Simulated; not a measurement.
For rock-salt MgS, rVV10 (plane waves, PAW) gives:

- lattice parameter a: 5.239 Å
- bulk modulus B0: 74.1 GPa
- cohesive energy: 3.81 eV/atom
- band gap: 2.70 eV
- formation enthalpy: -1.531 eV/atom

### Question
What does r²SCAN+rVV10 (PAW) give for the same quantities?

### Answer

- lattice constant a: 5.189 Å (decreases by 1.0 %)
- bulk modulus: 81.5 GPa (goes up by 10.0 %)
- cohesive energy: 4.15 eV/atom (grows by 0.34 eV/atom)
- band gap: 3.45 eV (goes up by 0.75 eV)
- formation enthalpy: -1.699 eV/atom (moves by -0.168 eV/atom)

For comparison: lattice constant a 5.188 Å (measured, corrected for zero-point motion; as tabulated in Goldzak et al. (2022), arXiv:2208.04865); bulk modulus 81 GPa (measured, corrected for zero-point motion; as tabulated in Goldzak et al. (2022), arXiv:2208.04865); cohesive energy 4.04 eV/atom (measured, corrected for zero-point motion; as tabulated in Goldzak et al. (2022), arXiv:2208.04865); formation enthalpy -1.79 eV/atom (measured, 298 K, no zero-point or thermal correction; as tabulated in Zhang et al. (2018), doi:10.1038/s41524-018-0065-z).

Changes are worked out from the printed values.

Unless a cell is named, each level is at its own relaxed cell (rVV10 17.98, r²SCAN+rVV10 17.47 Å³/atom).

Density-functional gaps are differences of (generalised) Kohn–Sham levels.

The program's density-functional and Hartree–Fock values are scalar-relativistic unless marked +SOC, with PAW data made under PBE.
